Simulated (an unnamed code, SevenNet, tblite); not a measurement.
**Elastic constant C44 of wurtzite ZnS (high-temperature phase): levels of theory against measurement**

Reference value: 28.6 GPa (measured, temperature not stated, not corrected to a static lattice; as tabulated in Grünwald et al. (2012), arXiv:1201.2992).

| level (code) | value (GPa) | cell (Å³/atom) |
|---|---|---|
| GFN2-xTB (tblite) | 21.0 | 20.99 |
| SevenNet-0 | 26.8 | 20.26 |
| LDA (unnamed code) | ___ | 18.58 |
| PBE (unnamed code) | 27.7 | 20.18 |
| r²SCAN (unnamed code) | 29.6 | 19.59 |

Task: Complete the blanks.

Result: 
- LDA (unnamed code), value (GPa): 30.5

Differences against the reference: GFN2-xTB -27 %, SevenNet-0 -6.3 %, LDA +6.6 %, PBE -3.1 %, r²SCAN +3.5 %.

The reference's temperature isn't stated, so close values are not ranked against it. Off by more than 25 %, or 35 % on the side where a correction would as a rule narrow the miss (bounds picked here): GFN2-xTB (-27 %).

The measured value isn't corrected to a static lattice, so vibrations enter the comparison. A static lattice is as a rule stiffer than a warm one, by over a tenth in soft solids.  GFN2-xTB: the method was fitted mainly to molecules. GFN2-xTB: the run uses a supercell at the zone centre in place of a k mesh. Each level is taken at its own relaxed cell. Cutoffs differ between the levels. The unnamed code's density-functional and Hartree–Fock values are scalar-relativistic unless marked +SOC, with PAW data made under PBE.

Machine-learned potentials (SevenNet-0) are trained on DFT data: a solid inside that data is no test of them.

Differences are worked out from the printed values.
